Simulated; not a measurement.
**CH2Al (quartet): trial inputs and their diagnosis at scale of all distances = 1.141**

2 inputs are run for CH2Al (quartet) as typed; the log has to tell whether the result can be used and what must change.

Computed with an electronic-structure code, Gaussian basis. Level: the settings change from run to run.

13 further runs of the same task are left out: 10 that didn't finish, 3 set aside as unsound or not needed.

## Step 1: The system

The geometry derives from a PBE0/def2-TZVP stationary point (not a proven minimum). All distances are scaled together.

4 atoms, charge 0, spin multiplicity 4.

Atoms are counted from 1 here; the program's logs count them from 0.

Bond lengths: Al1–C2 2.222 Å, C2–H3 1.241 Å, C2–H4 1.241 Å. Angles: Al1–C2–H3 122.6°, Al1–C2–H4 122.6°, H3–C2–H4 114.8°.

Coordinates:

```xyz
4
CH2Al
Al    0.0000    0.0000    0.7930
C     0.0000    0.0000   -1.4294
H     0.0000    1.0455   -2.0980
H     0.0000   -1.0455   -2.0980
```

## Step 2: Input 1

in.yaml reads:

```yaml
crystal:
  periodic: [false, false, false]
  atoms:
    - {symbol: Al, position_ang: [0.000000, 0.000000, 0.793038]}
    - {symbol: C, position_ang: [0.000000, 0.000000, -1.429404]}
    - {symbol: H, position_ang: [0.000000, 1.045502, -2.097973]}
    - {symbol: H, position_ang: [0.000000, -1.045502, -2.097972]}
basis:
  gaussian: {orbitals: 6-31G, point_charges: [{charge: -1.00, position_ang: [3.613, -0.870, 0.669]}]}
magnetization: {spin_polarized: false, initial_magnetization: 3}
correlation: {method: sc_nevpt2, electrons: outside_noble_gas, active_space: {window: {electrons: 5, orbitals: 4}}}
output: {forces: true}
```

Run with:

```bash
> dft run in.yaml --threads 1 --pin off --events-out ev --progress --plain --max-ram 2393MiB
```

Output:

```text
Functional definition: HF
  name "HF"
  cite "Fock, Z. Phys. 61, 126 (1930) doi:10.1007/BF01340294"
  parent pbe
  exchange = exact_x
  correlation = 0
329 factors; integrals over basis functions are off by at most 2.9e-4 eV
mean field evaluation 1: about -7639.0611 eV, gradient 8.3e0 eV
mean field evaluation 2: about -7639.0616 eV, gradient 8.3e0 eV
mean field evaluation 4: about -7639.9018 eV, gradient 1.0e0 eV
mean field evaluation 8: about -7639.9982 eV, gradient 1.5e-1 eV
mean field evaluation 16: about -7639.9363 eV, gradient 5.4e-1 eV
mean field -7639.99846498 eV, -280.7647650110 hartree, gradient 1.2e-6 eV, S^2 3.750000; 4 other end points of the search recorded, 0 dependent functions left out
reference -7639.99846498 eV, -280.7647650110 hartree; 12, 9 occupied and 14, 17 virtual orbitals, 329 factors
state -7639.99846498 eV, -280.7647650110 hartree
state -7639.99846498 eV, -280.7647650110 hartree; corrected -7642.55827173 eV, -280.8588361740 hartree
WARN: 1 active orbitals are nearly empty or full. The corrections depend on them more than the energy does, and are more stable in an active space without them
the calculation of the forces begins
Error: an active orbital is full or empty, and SC-NEVPT2 has no forces then: leave it out of the active space
```

It took 0.33 s on 1 thread of Intel Xeon 6975P-C, shared host.

What is wrong: The run stopped with an error. It says: «an active orbital is full or empty, and SC-NEVPT2 has no forces then: leave it out of the active space». Cure: drop the forces, or choose an active space whose orbitals are all partly filled.

## Step 3: Input 2

in.yaml reads:

```yaml
crystal:
  periodic: [false, false, false]
  atoms:
    - {symbol: Al, position_ang: [0.000000, 0.000000, 0.793038]}
    - {symbol: C, position_ang: [0.000000, 0.000000, -1.429404]}
    - {symbol: H, position_ang: [0.000000, 1.045502, -2.097973]}
    - {symbol: H, position_ang: [0.000000, -1.045502, -2.097972]}
basis:
  gaussian: {orbitals: 6-31G}
correlation: {method: sc_nevpt2, electrons: all, active_space: {window: {electrons: 5, orbitals: 5}}}
magnetization: {spin_polarized: true, initial_magnetization: 3}
```

Same command.

Output:

```text
Error: invalid value for `correlation.active_space`: it starts from restricted Hartree–Fock orbitals; set hamiltonian.xc: hf without magnetization.spin_polarized
```

It took 0.03 s on 1 thread of Intel Xeon 6975P-C, shared host.

**Diagnosis.** The run was refused. An active space is asked on unrestricted orbitals. Cure: drop spin_polarized: true.

## Step 4: How the runs ended

| input | level | ended | cause | time |
| --- | --- | --- | --- | --- |
| 1 | NEVPT2(5,4)/6-31G | stopped by an error | an active orbital is full or empty, and SC-NEVPT2 has no forces then: leave it out of the active space | 0.33 s |
| 2 | NEVPT2(5,5)/6-31G | refused | an active space is asked on unrestricted orbitals | 0.03 s |

1 stopped by an error, 1 refused.
